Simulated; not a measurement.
Equilibrium volume per atom of some solids

Method: r²SCAN+rVV10 (plane waves, PAW). References are measured values corrected to a static lattice or taken at low temperature (these still hold zero-point motion).

Values in Å³/atom.

| solid | reference | r²SCAN+rVV10 | error (%) |
|---|---|---|---|
| hcp Cd | 21.01† | 21.33 | +1.5 |
| body-centred tetragonal In | 25.70† | 25.67 | -0.1 |
| hcp Os | 13.85† | 13.92 | +0.5 |
| hcp Co | 10.96† | 10.53 | -3.9 |
| hcp Tl | 27.99† | 29.11 | +4.0 |
| hcp Zr | 23.18† | 23.28 | +0.4 |
| hcp Zn | 14.86† | 14.15 | -4.8 |
| hcp Re | 14.62† | 14.60 | -0.1 |
| hcp Hf | 22.30† | 22.10 | -0.9 |
| hcp Y | 32.95† | 33.11 | +0.5 |
| hcp Ti | 17.50† | 17.19 | -1.8 |
| hcp Mg | 22.65† | 22.48 | -0.8 |
| hcp Ru | 13.45† | 13.39 | -0.4 |
| hcp Sc | 24.77† | 24.76 | 0.0 |

Over these 14 solids the mean error is -0.4 %, the mean absolute error 1.4 % (median 0.6 %), and the worst case hcp Zn at -4.8 %; the value is too low in 9 of 14 cases.

All these references are brought to a static lattice.

Spin–orbit coupling is left out, also for the solids with elements from indium on (body-centred tetragonal In, hcp Os, hcp Tl, hcp Re, hcp Hf); its size isn't shown.

† marks references with one source in our tables, § those from which another value on file, of any temperature, differs by over 15 %.

Differences are worked out from the printed values.

The program's density-functional and Hartree–Fock values are scalar-relativistic unless marked +SOC, with PAW data made under PBE.

The program's runs of these crystals have no spin polarisation, but for hcp Co. A magnetic state wasn't tried for hcp Y, hcp Ti, hcp Sc with meta-GGA or hybrid levels, which favour moments.

Density-functional runs with spin start from parallel moments for hcp Co.

Not in this set, of the solids of all kinds (but only some of the layered and molecular ones) with a reference value in our tables and a result at some level: 222 for a reference at room or unstated temperature (Ag2O3 (Fdd2, No. 43), Ag2PdO2 (Immm, No. 71), AgF2 (Pbca, No. 61), chalcopyrite AgInTe2, AgTe4Au (P2/c, No. 13) and 217 more); 53 for a published cell of unstated conditions (Al2CdS4 (I-4, No. 82), Al2Cu (I4/mcm, No. 140), Al3Ni2 (P-3m1, No. 164), AlCl3 (C2/m, No. 12), AlCr2C (P6₃/mmc, No. 194) and 48 more); 10 for a cell known from the COD alone (corundum Cr2O3, rutile MgH2, V2O5 (Pmmn, No. 59, 14 atoms in the cell), C (R-3m, No. 166, 4 atoms in the cell; start COD 1000065), TiNCl (Pmmn, No. 59, 6 atoms in the cell; start COD 1537490) and 5 more); 5 for a high-temperature or high-pressure phase (corundum In2O3, rutile NbO2, quartz-high SiO2, wurtzite ZnS, ZrO2 (P4₂/nmc, No. 137)); 4 for no value at r²SCAN+rVV10 (not run, a failed fit, an unstable or unbound cell, or a value held back for tests); 1 for a run that did not keep the intended magnetic order (antiferromagnetic (type II) rock-salt NiO). These can be a level's worst cases. At least 103 more with a reference value are held back for tests. The metals Ce to Yb are counted apart.

References as tabulated in Lejaeghere et al. (2013), arXiv:1204.2733.

The program is an electronic-structure code.
